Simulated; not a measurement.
With DFT-r²SCAN with PAW potentials, CdS in the zinc blende structure (F-43m) relaxes to a = 5.878 Å. S has 4 nearest neighbours from 2.55 Å (tetrahedral); Cd has 4 nearest neighbours from 2.55 Å (tetrahedral). Its formation energy from the elements is -807 meV/atom, with no fitted shifts.

The Kohn–Sham gap is 1.54 eV (direct). The valence maximum lies at Γ and the conduction minimum at Γ. HSE06 on the same cell gives 2.11 eV. Gap from r²SCAN with spin–orbit coupling: 1.53 eV. The electron mass is 0.15 mₑ (isotropic).

The bulk modulus is 605 kbar. The relaxed-ion elastic constants in GPa are C11 = 72.8, C12 = 54.4, C44 = 25.8. The elastic constants imply a Debye temperature near 217 K. Perturbation theory gives ε∞ = 5.50. Letting the ions move raises it to ε0 = 9.09. Born charges are S -2.19, Cd +2.19 e. The phonon dispersion is stable (no imaginary branch). Without the LO–TO term the highest mode at Γ lies at 6.84 THz. Bader charges are S -0.94, Cd +0.94 e.

Measured, for comparison: gap (eV) 2.48 [0 K or low temperature; 4 K; as given in arXiv:1206.3780] against 1.54 (1.53 with spin–orbit coupling); HSE06 2.11; a (Å) 5.832 [room temperature; as given in arXiv:1206.3780] against 5.878. The calculation is for a static lattice.

Symmetry was held in the r²SCAN relaxation. The references are the lowest solids computed at this level, not always the standard phases. Scalar-relativistic: spin–orbit coupling is off unless named, which matters more the heavier the elements.

Potentials: the later of the program's two PAW sets.
